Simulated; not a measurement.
Cubic perovskite BaTiO3 (cubic high-temperature phase), treated with HSE06 (PAW).

Run with plane-wave cutoff 460 eV, 6×6×6 k mesh, Fermi–Dirac smearing 0.01 eV, no spin polarisation, scalar-relativistic PAW data made under PBE.

Equation-of-state points:

```json
[
 {"V (Å³/atom)": "11.931", "E − E_lowest (meV/atom)": "21.37"},
 {"V (Å³/atom)": "12.245", "E − E_lowest (meV/atom)": "5.41"},
 {"V (Å³/atom)": "12.559", "E − E_lowest (meV/atom)": "0.00"},
 {"V (Å³/atom)": "12.727", "E − E_lowest (meV/atom)": "0.95"},
 {"V (Å³/atom)": "12.873", "E − E_lowest (meV/atom)": "3.76"},
 {"V (Å³/atom)": "13.187", "E − E_lowest (meV/atom)": "15.54"}
]
```

### Question
Estimate the bulk modulus and its pressure derivative from these points.

### Answer
V0 = 12.580 Å³/atom, B0 = 186 GPa, B′ = 4.5 (fit to the energies at full precision).

Measured, for comparison: bulk modulus 162 GPa (temperature not stated, not corrected to a static lattice, sources range from 162 to 173; as tabulated in Matsushita et al. (2011), arXiv:1104.2769). Computed less measured: bulk modulus +15 % (+8 % to +15 % over the range).

Note: the relaxation could not lower the start's symmetry, so the cell can be a saddle point above a distorted one.

Spin–orbit coupling is not included.
